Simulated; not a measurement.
# AlN (triplet): PBE, BLYP, r2SCAN, B97M-V, PBE0, B3LYP over vertical spin and charge gaps, def2-QZVPP

How well do these functionals follow the top wave-function level for AlN (triplet) over vertical spin and charge gaps?

Method: def2-QZVPP, all electrons in the functionals; program: unnamed code, Gaussian basis.

To be run: PBE, BLYP, r2SCAN, B97M-V, PBE0, B3LYP, at charge 0, triplet; charge 0, singlet; charge 0, quintet; charge 1, doublet; charge 1, quartet.

2 further runs of the same task are left out: 2 set aside as unsound or not needed.

## (1) The system

The geometry is a PBE0/def2-TZVP stationary point (not a proven minimum).

2 atoms, charge 0, spin multiplicity 3.

Atoms are counted from 1 here; the program's logs count them from 0.

Bond lengths: Al1–N2 1.789 Å.

No dispersion term is added; B97M-V holds VV10 nonlocal correlation. B3LYP takes the VWN-RPA correlation.

The geometry shown and the zero of energy belong to the point charge 0, triplet. The yardstick, UCCSD(T), and other wave-function levels (R restricted, U unrestricted, valence and pair active spaces) come from earlier runs.

## (2) PBE, charge 0, triplet

Input file in.yaml:

```yaml
crystal:
  periodic: [false, false, false]
  atoms:
    - {symbol: Al, position_ang: [0.000000, 0.000000, 0.000000]}
    - {symbol: N, position_ang: [0.000000, 0.000000, 1.789283]}
basis:
  gaussian: {orbitals: "def2-QZVPP.json"}
magnetization: {spin_polarized: true, initial_magnetization: 2}
hamiltonian: {xc: {name: PBE}}
output: {orbitals: {seedname: orbitals}}
```

The run is started by

```
$ dft run in.yaml --threads 1 --pin off --events-out ev --progress --plain --max-ram 2393MiB
```

The log of the run, cut to the lines that bear on the results:

```text
Functional definition: PBE
  name "PBE"
  cite "Perdew, Burke & Ernzerhof, Phys. Rev. Lett. 77, 3865 (1996) doi:10.1103/PhysRevLett.77.3865"
  parent pbe
[...]
517 factors; their error is unknown
[...]
mean field -8078.63537133 eV, -296.8843740008 hartree, gradient 1.3e-5 eV, S^2 2.014012; 8 other end points of the search recorded, 0 dependent functions left out
reference -8078.63540780 eV, -296.8843753410 hartree; 11, 9 occupied and 116, 118 virtual orbitals, 517 factors
Total energy: -8078.63540780 eV, -296.8843753410 hartree
```

Run time: 6.5 s. Hardware: 1 thread of Arm Neoverse V2, shared host.

From the report: ⟨S²⟩ of the determinant 2.014 (pure triplet: 2.00).

## (3) PBE, charge 0, singlet

in.yaml, as its differences from that of step 2:

```diff
@@ -7,3 +7,3 @@
   gaussian: {orbitals: "def2-QZVPP.json"}
-magnetization: {spin_polarized: true, initial_magnetization: 2}
+magnetization: {spin_polarized: true, initial_magnetization: 0}
 hamiltonian: {xc: {name: PBE}}
```

Launched as before.

The log of the run, cut to the lines that bear on the results:

```text
Functional definition: PBE
  name "PBE"
  cite "Perdew, Burke & Ernzerhof, Phys. Rev. Lett. 77, 3865 (1996) doi:10.1103/PhysRevLett.77.3865"
  parent pbe
[...]
517 factors; their error is unknown
[...]
mean field -8078.37779209 eV, -296.8749081381 hartree, gradient 4.8e-6 eV, S^2 1.012050; 13 other end points of the search recorded, 0 dependent functions left out
reference -8078.37782821 eV, -296.8749094656 hartree; 10, 10 occupied and 117, 117 virtual orbitals, 517 factors
Total energy: -8078.37782821 eV, -296.8749094656 hartree
```

It took 23 s on 1 thread of Arm Neoverse V2, shared host.

From the report: ⟨S²⟩ of the determinant 1.012 (pure singlet: 0.00). The determinant is far from a pure spin state, so its energy mixes those of several spin states (harmless only where they are near-degenerate, as at dissociation).

From charge 0, triplet: +24.9 kJ/mol.

## (4) PBE, charge 0, quintet

in.yaml, as its differences from that of step 3:

```diff
@@ -7,3 +7,3 @@
   gaussian: {orbitals: "def2-QZVPP.json"}
-magnetization: {spin_polarized: true, initial_magnetization: 0}
+magnetization: {spin_polarized: true, initial_magnetization: 4}
 hamiltonian: {xc: {name: PBE}}
```

Launched as before.

The log of the run, cut to the lines that bear on the results:

```text
Functional definition: PBE
  name "PBE"
  cite "Perdew, Burke & Ernzerhof, Phys. Rev. Lett. 77, 3865 (1996) doi:10.1103/PhysRevLett.77.3865"
  parent pbe
[...]
517 factors; their error is unknown
[...]
mean field -8075.82060467 eV, -296.7809332338 hartree, gradient 6.5e-6 eV, S^2 6.004523; 1 other end points of the search recorded, 0 dependent functions left out
reference -8075.82064690 eV, -296.7809347858 hartree; 12, 8 occupied and 115, 119 virtual orbitals, 517 factors
Total energy: -8075.82064690 eV, -296.7809347858 hartree
```

It took 2.6 s on 1 thread of Arm Neoverse V2, shared host.

From the report: ⟨S²⟩ of the determinant 6.005 (pure quintet: 6.00).

From charge 0, triplet: +271.6 kJ/mol.

## (5) PBE, charge 1, doublet

in.yaml, as its differences from that of step 4:

```diff
@@ -7,3 +7,4 @@
   gaussian: {orbitals: "def2-QZVPP.json"}
-magnetization: {spin_polarized: true, initial_magnetization: 4}
+total_charge: 1
+magnetization: {spin_polarized: true, initial_magnetization: 1}
 hamiltonian: {xc: {name: PBE}}
```

Same command.

The log of the run, cut to the lines that bear on the results:

```text
Functional definition: PBE
  name "PBE"
  cite "Perdew, Burke & Ernzerhof, Phys. Rev. Lett. 77, 3865 (1996) doi:10.1103/PhysRevLett.77.3865"
  parent pbe
[...]
517 factors; their error is unknown
[...]
mean field -8069.53449791 eV, -296.5499230714 hartree, gradient 8.3e-7 eV, S^2 1.756741; 7 other end points of the search recorded, 0 dependent functions left out
reference -8069.53453454 eV, -296.5499244173 hartree; 10, 9 occupied and 117, 118 virtual orbitals, 517 factors
Total energy: -8069.53453454 eV, -296.5499244173 hartree
```

It took 14 s on 1 thread of Arm Neoverse V2, shared host.

From the report: ⟨S²⟩ of the determinant 1.757 (pure doublet: 0.75). The determinant is far from a pure spin state, so its energy mixes those of several spin states (harmless only where they are near-degenerate, as at dissociation).

From charge 0, triplet: +878.1 kJ/mol.

## (6) PBE, charge 1, quartet

in.yaml, as its differences from that of step 5:

```diff
@@ -8,3 +8,3 @@
 total_charge: 1
-magnetization: {spin_polarized: true, initial_magnetization: 1}
+magnetization: {spin_polarized: true, initial_magnetization: 3}
 hamiltonian: {xc: {name: PBE}}
```

The command is unchanged.

The log of the run, cut to the lines that bear on the results:

```text
Functional definition: PBE
  name "PBE"
  cite "Perdew, Burke & Ernzerhof, Phys. Rev. Lett. 77, 3865 (1996) doi:10.1103/PhysRevLett.77.3865"
  parent pbe
[...]
517 factors; their error is unknown
[...]
mean field -8069.85643851 eV, -296.5617541701 hartree, gradient 1.1e-5 eV, S^2 3.755079; 0 other end points of the search recorded, 0 dependent functions left out
reference -8069.85647681 eV, -296.5617555775 hartree; 11, 8 occupied and 116, 119 virtual orbitals, 517 factors
Total energy: -8069.85647681 eV, -296.5617555775 hartree
```

It took 2.3 s on 1 thread of Arm Neoverse V2, shared host.

From the report: ⟨S²⟩ of the determinant 3.755 (pure quartet: 3.75).

From charge 0, triplet: +847.0 kJ/mol.

## (7) BLYP, charge 0, triplet

Input file in.yaml:

```yaml
crystal:
  periodic: [false, false, false]
  atoms:
    - {symbol: Al, position_ang: [0.000000, 0.000000, 0.000000]}
    - {symbol: N, position_ang: [0.000000, 0.000000, 1.789283]}
basis:
  gaussian: {orbitals: "def2-QZVPP.json"}
magnetization: {spin_polarized: true, initial_magnetization: 2}
hamiltonian: {xc: {name: BLYP}}
```

The command is unchanged.

The log of the run, cut to the lines that bear on the results:

```text
Functional definition: BLYP
  name "BLYP"
  cite "Becke, Phys. Rev. A 38, 3098 (1988) doi:10.1103/PhysRevA.38.3098"
  cite "Lee, Yang & Parr, Phys. Rev. B 37, 785 (1988) doi:10.1103/PhysRevB.37.785"
[...]
517 factors; their error is unknown
[...]
mean field -8084.19928398 eV, -297.0888440191 hartree, gradient 1.0e-5 eV, S^2 2.013145; 8 other end points of the search recorded, 0 dependent functions left out
reference -8084.19953206 eV, -297.0888531358 hartree; 11, 9 occupied and 116, 118 virtual orbitals, 517 factors
Total energy: -8084.19953206 eV, -297.0888531358 hartree
```

It took 7 s on 1 thread of Arm Neoverse V2, shared host.

From the report: ⟨S²⟩ of the determinant 2.013 (pure triplet: 2.00).

## (8) BLYP, charge 0, singlet

in.yaml, as its differences from that of step 7:

```diff
@@ -7,3 +7,3 @@
   gaussian: {orbitals: "def2-QZVPP.json"}
-magnetization: {spin_polarized: true, initial_magnetization: 2}
+magnetization: {spin_polarized: true, initial_magnetization: 0}
 hamiltonian: {xc: {name: BLYP}}
```

The command is unchanged.

The log of the run, cut to the lines that bear on the results:

```text
Functional definition: BLYP
  name "BLYP"
  cite "Becke, Phys. Rev. A 38, 3098 (1988) doi:10.1103/PhysRevA.38.3098"
  cite "Lee, Yang & Parr, Phys. Rev. B 37, 785 (1988) doi:10.1103/PhysRevB.37.785"
[...]
517 factors; their error is unknown
[...]
mean field -8083.94440365 eV, -297.0794773399 hartree, gradient 1.2e-6 eV, S^2 1.008521; 14 other end points of the search recorded, 0 dependent functions left out
reference -8083.94464973 eV, -297.0794863832 hartree; 10, 10 occupied and 117, 117 virtual orbitals, 517 factors
Total energy: -8083.94464973 eV, -297.0794863832 hartree
```

It took 26 s on 1 thread of Arm Neoverse V2, shared host.

From the report: ⟨S²⟩ of the determinant 1.009 (pure singlet: 0.00). The determinant is far from a pure spin state, so its energy mixes those of several spin states (harmless only where they are near-degenerate, as at dissociation).

From charge 0, triplet: +24.6 kJ/mol.

## (9) BLYP, charge 0, quintet

in.yaml, as its differences from that of step 8:

```diff
@@ -7,3 +7,3 @@
   gaussian: {orbitals: "def2-QZVPP.json"}
-magnetization: {spin_polarized: true, initial_magnetization: 0}
+magnetization: {spin_polarized: true, initial_magnetization: 4}
 hamiltonian: {xc: {name: BLYP}}
```

Launched as before.

The log of the run, cut to the lines that bear on the results:

```text
Functional definition: BLYP
  name "BLYP"
  cite "Becke, Phys. Rev. A 38, 3098 (1988) doi:10.1103/PhysRevA.38.3098"
  cite "Lee, Yang & Parr, Phys. Rev. B 37, 785 (1988) doi:10.1103/PhysRevB.37.785"
[...]
517 factors; their error is unknown
[...]
mean field -8081.16422701 eV, -296.9773077328 hartree, gradient 2.5e-5 eV, S^2 6.005077; 1 other end points of the search recorded, 0 dependent functions left out
reference -8081.16447558 eV, -296.9773168675 hartree; 12, 8 occupied and 115, 119 virtual orbitals, 517 factors
Total energy: -8081.16447558 eV, -296.9773168675 hartree
```

Run time: 3 s. Hardware: 1 thread of Arm Neoverse V2, shared host.

From the report: ⟨S²⟩ of the determinant 6.005 (pure quintet: 6.00).

From charge 0, triplet: +292.8 kJ/mol.

## (10) BLYP, charge 1, doublet

in.yaml, as its differences from that of step 9:

```diff
@@ -7,3 +7,4 @@
   gaussian: {orbitals: "def2-QZVPP.json"}
-magnetization: {spin_polarized: true, initial_magnetization: 4}
+total_charge: 1
+magnetization: {spin_polarized: true, initial_magnetization: 1}
 hamiltonian: {xc: {name: BLYP}}
```

Launched as before.

The log of the run, cut to the lines that bear on the results:

```text
Functional definition: BLYP
  name "BLYP"
  cite "Becke, Phys. Rev. A 38, 3098 (1988) doi:10.1103/PhysRevA.38.3098"
  cite "Lee, Yang & Parr, Phys. Rev. B 37, 785 (1988) doi:10.1103/PhysRevB.37.785"
[...]
517 factors; their error is unknown
[...]
mean field -8075.15804596 eV, -296.7565846503 hartree, gradient 7.9e-6 eV, S^2 1.695461; 17 other end points of the search recorded, 0 dependent functions left out
reference -8075.15830191 eV, -296.7565940562 hartree; 10, 9 occupied and 117, 118 virtual orbitals, 517 factors
Total energy: -8075.15830191 eV, -296.7565940562 hartree
```

It took 24 s on 1 thread of Arm Neoverse V2, shared host.

From the report: ⟨S²⟩ of the determinant 1.695 (pure doublet: 0.75). The determinant is far from a pure spin state, so its energy mixes those of several spin states (harmless only where they are near-degenerate, as at dissociation).

From charge 0, triplet: +872.3 kJ/mol.

## (11) BLYP, charge 1, quartet

in.yaml, as its differences from that of step 10:

```diff
@@ -8,3 +8,3 @@
 total_charge: 1
-magnetization: {spin_polarized: true, initial_magnetization: 1}
+magnetization: {spin_polarized: true, initial_magnetization: 3}
 hamiltonian: {xc: {name: BLYP}}
```

Same command.

The log of the run, cut to the lines that bear on the results:

```text
Functional definition: BLYP
  name "BLYP"
  cite "Becke, Phys. Rev. A 38, 3098 (1988) doi:10.1103/PhysRevA.38.3098"
  cite "Lee, Yang & Parr, Phys. Rev. B 37, 785 (1988) doi:10.1103/PhysRevB.37.785"
[...]
517 factors; their error is unknown
[...]
mean field -8075.47361189 eV, -296.7681814845 hartree, gradient 1.5e-5 eV, S^2 3.755235; 0 other end points of the search recorded, 0 dependent functions left out
reference -8075.47386804 eV, -296.7681908977 hartree; 11, 8 occupied and 116, 119 virtual orbitals, 517 factors
Total energy: -8075.47386804 eV, -296.7681908977 hartree
```

Wall time 2.4 s (1 thread of Arm Neoverse V2, shared host).

From the report: ⟨S²⟩ of the determinant 3.755 (pure quartet: 3.75).

From charge 0, triplet: +841.9 kJ/mol.

## (12) r2SCAN, charge 0, triplet

Input file in.yaml:

```yaml
crystal:
  periodic: [false, false, false]
  atoms:
    - {symbol: Al, position_ang: [0.000000, 0.000000, 0.000000]}
    - {symbol: N, position_ang: [0.000000, 0.000000, 1.789283]}
basis:
  gaussian: {orbitals: "def2-QZVPP.json"}
magnetization: {spin_polarized: true, initial_magnetization: 2}
hamiltonian: {xc: {name: r2SCAN}}
```

Same command.

The log of the run, cut to the lines that bear on the results:

```text
Functional definition: r2SCAN
  name "r2SCAN"
  cite "Furness, Kaplan, Ning, Perdew & Sun, J. Phys. Chem. Lett. 11, 8208 (2020) doi:10.1021/acs.jpclett.0c02405"
  cite "Furness, Kaplan, Ning, Perdew & Sun, J. Phys. Chem. Lett. 11, 9248 (2020) doi:10.1021/acs.jpclett.0c03077"
  parent r2scan
[...]
517 factors; their error is unknown
[...]
mean field -8082.36824947 eV, -297.0215547422 hartree, gradient 1.4e-5 eV, S^2 2.037364; 6 other end points of the search recorded, 0 dependent functions left out
reference -8082.36826663 eV, -297.0215553727 hartree; 11, 9 occupied and 116, 118 virtual orbitals, 517 factors
Total energy: -8082.36826663 eV, -297.0215553727 hartree
```

It took 18 s on 1 thread of Arm Neoverse V2, shared host.

From the report: ⟨S²⟩ of the determinant 2.037 (pure triplet: 2.00).

## (13) r2SCAN, charge 0, singlet

in.yaml, as its differences from that of step 12:

```diff
@@ -7,3 +7,3 @@
   gaussian: {orbitals: "def2-QZVPP.json"}
-magnetization: {spin_polarized: true, initial_magnetization: 2}
+magnetization: {spin_polarized: true, initial_magnetization: 0}
 hamiltonian: {xc: {name: r2SCAN}}
```

Launched as before.

The log of the run, cut to the lines that bear on the results:

```text
Functional definition: r2SCAN
  name "r2SCAN"
  cite "Furness, Kaplan, Ning, Perdew & Sun, J. Phys. Chem. Lett. 11, 8208 (2020) doi:10.1021/acs.jpclett.0c02405"
  cite "Furness, Kaplan, Ning, Perdew & Sun, J. Phys. Chem. Lett. 11, 9248 (2020) doi:10.1021/acs.jpclett.0c03077"
  parent r2scan
[...]
517 factors; their error is unknown
[...]
mean field -8082.12359469 eV, -297.0125638447 hartree, gradient 2.1e-6 eV, S^2 1.023943; 17 other end points of the search recorded, 0 dependent functions left out
reference -8082.12361189 eV, -297.0125644767 hartree; 10, 10 occupied and 117, 117 virtual orbitals, 517 factors
Total energy: -8082.12361189 eV, -297.0125644767 hartree
```

Wall time 61 s (1 thread of Arm Neoverse V2, shared host); peak memory 0.25 GiB.

From the report: ⟨S²⟩ of the determinant 1.024 (pure singlet: 0.00). The determinant is far from a pure spin state, so its energy mixes those of several spin states (harmless only where they are near-degenerate, as at dissociation).

From charge 0, triplet: +23.6 kJ/mol.

## (14) r2SCAN, charge 0, quintet

in.yaml, as its differences from that of step 13:

```diff
@@ -7,3 +7,3 @@
   gaussian: {orbitals: "def2-QZVPP.json"}
-magnetization: {spin_polarized: true, initial_magnetization: 0}
+magnetization: {spin_polarized: true, initial_magnetization: 4}
 hamiltonian: {xc: {name: r2SCAN}}
```

The command is unchanged.

The log of the run, cut to the lines that bear on the results:

```text
Functional definition: r2SCAN
  name "r2SCAN"
  cite "Furness, Kaplan, Ning, Perdew & Sun, J. Phys. Chem. Lett. 11, 8208 (2020) doi:10.1021/acs.jpclett.0c02405"
  cite "Furness, Kaplan, Ning, Perdew & Sun, J. Phys. Chem. Lett. 11, 9248 (2020) doi:10.1021/acs.jpclett.0c03077"
  parent r2scan
[...]
517 factors; their error is unknown
[...]
mean field -8079.81916301 eV, -296.9278775425 hartree, gradient 6.9e-6 eV, S^2 6.009676; 2 other end points of the search recorded, 0 dependent functions left out
reference -8079.81918379 eV, -296.9278783061 hartree; 12, 8 occupied and 115, 119 virtual orbitals, 517 factors
Total energy: -8079.81918379 eV, -296.9278783061 hartree
```

Run time: 6.5 s. Hardware: 1 thread of Arm Neoverse V2, shared host.

From the report: ⟨S²⟩ of the determinant 6.010 (pure quintet: 6.00).

From charge 0, triplet: +245.9 kJ/mol.

## (15) r2SCAN, charge 1, doublet

in.yaml, as its differences from that of step 14:

```diff
@@ -7,3 +7,4 @@
   gaussian: {orbitals: "def2-QZVPP.json"}
-magnetization: {spin_polarized: true, initial_magnetization: 4}
+total_charge: 1
+magnetization: {spin_polarized: true, initial_magnetization: 1}
 hamiltonian: {xc: {name: r2SCAN}}
```

Launched as before.

The log of the run, cut to the lines that bear on the results:

```text
Functional definition: r2SCAN
  name "r2SCAN"
  cite "Furness, Kaplan, Ning, Perdew & Sun, J. Phys. Chem. Lett. 11, 8208 (2020) doi:10.1021/acs.jpclett.0c02405"
  cite "Furness, Kaplan, Ning, Perdew & Sun, J. Phys. Chem. Lett. 11, 9248 (2020) doi:10.1021/acs.jpclett.0c03077"
  parent r2scan
[...]
517 factors; their error is unknown
[...]
mean field -8073.43632286 eV, -296.6933124934 hartree, gradient 7.5e-7 eV, S^2 1.764087; 6 other end points of the search recorded, 0 dependent functions left out
reference -8073.43633630 eV, -296.6933129871 hartree; 10, 9 occupied and 117, 118 virtual orbitals, 517 factors
Total energy: -8073.43633630 eV, -296.6933129871 hartree
```

Wall time 32 s (1 thread of Arm Neoverse V2, shared host).

From the report: ⟨S²⟩ of the determinant 1.764 (pure doublet: 0.75). The determinant is far from a pure spin state, so its energy mixes those of several spin states (harmless only where they are near-degenerate, as at dissociation).

From charge 0, triplet: +861.8 kJ/mol.

## (16) r2SCAN, charge 1, quartet

in.yaml, as its differences from that of step 15:

```diff
@@ -8,3 +8,3 @@
 total_charge: 1
-magnetization: {spin_polarized: true, initial_magnetization: 1}
+magnetization: {spin_polarized: true, initial_magnetization: 3}
 hamiltonian: {xc: {name: r2SCAN}}
```

Launched as before.

The log of the run, cut to the lines that bear on the results:

```text
Functional definition: r2SCAN
  name "r2SCAN"
  cite "Furness, Kaplan, Ning, Perdew & Sun, J. Phys. Chem. Lett. 11, 8208 (2020) doi:10.1021/acs.jpclett.0c02405"
  cite "Furness, Kaplan, Ning, Perdew & Sun, J. Phys. Chem. Lett. 11, 9248 (2020) doi:10.1021/acs.jpclett.0c03077"
  parent r2scan
[...]
517 factors; their error is unknown
[...]
mean field -8073.75365994 eV, -296.7049744162 hartree, gradient 1.7e-5 eV, S^2 3.762744; 1 other end points of the search recorded, 0 dependent functions left out
reference -8073.75367320 eV, -296.7049749035 hartree; 11, 8 occupied and 116, 119 virtual orbitals, 517 factors
Total energy: -8073.75367320 eV, -296.7049749035 hartree
```

It took 4.7 s on 1 thread of Arm Neoverse V2, shared host.

From the report: ⟨S²⟩ of the determinant 3.763 (pure quartet: 3.75).

From charge 0, triplet: +831.2 kJ/mol.

## (17) B97M-V, charge 0, triplet

Input file in.yaml:

```yaml
crystal:
  periodic: [false, false, false]
  atoms:
    - {symbol: Al, position_ang: [0.000000, 0.000000, 0.000000]}
    - {symbol: N, position_ang: [0.000000, 0.000000, 1.789283]}
basis:
  gaussian: {orbitals: "def2-QZVPP.json"}
magnetization: {spin_polarized: true, initial_magnetization: 2}
hamiltonian: {xc: {name: B97M-V}}
```

Launched as before.

The log of the run, cut to the lines that bear on the results:

```text
Functional definition: B97M-V
  name "B97M-V"
  cite "Mardirossian & Head-Gordon, J. Chem. Phys. 142, 074111 (2015) doi:10.1063/1.4907719"
  cite "Becke, J. Chem. Phys. 107, 8554 (1997) doi:10.1063/1.475007"
  cite "Vydrov & Van Voorhis, J. Chem. Phys. 133, 244103 (2010) doi:10.1063/1.3521275"
  # Of w^i u^j: cxij and so on, Table III.
[...]
  gx(w, u) = cx00 + cx01*u + cx02*u^2 + (cx10 + cx11*u)*w
[...]
  gos(w, u) = cos00 + cos01*u + cos03*u^3 + cos10*w + cos32*w^3*u^2
[...]
      + integral(e_c_pw_mod_opposite_spin*gos(b97_w_opposite, b97_u_opposite)) + vv10(b, c)
517 factors; their error is unknown
[...]
mean field -8082.01160073 eV, -297.0084481425 hartree, gradient 5.3e-6 eV, S^2 2.032355; 6 other end points of the search recorded, 0 dependent functions left out
reference -8082.01165384 eV, -297.0084500944 hartree; 11, 9 occupied and 116, 118 virtual orbitals, 517 factors
Total energy: -8082.01165384 eV, -297.0084500944 hartree
```

Wall time 30 s (1 thread of Arm Neoverse V2, shared host); peak memory 0.27 GiB.

From the report: ⟨S²⟩ of the determinant 2.032 (pure triplet: 2.00).

(Continued in part 2 of 2.)
